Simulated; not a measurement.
Rock-salt YN was calculated with RPBE (plane waves, PAW).

Settings: plane-wave cutoff 520 eV, 12×12×12 k mesh, Fermi–Dirac smearing 0.01 eV, scalar-relativistic PAW data made under PBE.

Computed at the level's own relaxed cell.

Question: Predict the equilibrium lattice constant a, Γ–Γ gap and bulk modulus B0.

Answer: 
- equilibrium lattice constant a = 4.940 Å
- Γ–Γ gap = 3.13 eV
- bulk modulus B0 = 150 GPa

Measured, for comparison: lattice constant a 4.877 Å (temperature not stated, not corrected to a static lattice; as tabulated in Soto et al. (2007), arXiv:cond-mat/0703568). Computed (rounded) less measured: lattice constant a +1.3 %.

Spin–orbit coupling is not included.

The computed numbers hold no vibrational or temperature effects.

The program is an electronic-structure code.
